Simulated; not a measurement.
For rutile MnF2, PBE (PAW) gives:

```
Property                                                    Result
---------------------------------------------------------  -------
band gap at the measured cell (atoms relaxed with PBEsol)  2.21 eV
magnetic moment                                            4.17 μB
```

Q: What does HSE06 (PAW) give for the same quantities?

A: 
- band gap at the measured cell (atoms relaxed with PBEsol): 4.84 eV (rises by 2.63 eV)
- magnetic moment: 4.28 μB (grows by 0.11 μB)

For comparison: band gap 9.9 eV (measured, temperature not stated, not corrected to a static lattice, the source doubts the polymorph; as tabulated in Das and Bazhirov (2019), arXiv:1808.05325).

Changes are worked out from the printed values.

Unless a cell is named, each level is at its own relaxed cell.

Density-functional gaps are differences of (generalised) Kohn–Sham levels.

Spin-polarised runs: PBE (opposed moments), HSE06 (opposed moments). The magnetic moment is the size of that inside the sphere of one Mn atom; the cell's total is zero.

The program's density-functional and Hartree–Fock values are scalar-relativistic unless marked +SOC, with PAW data made under PBE.
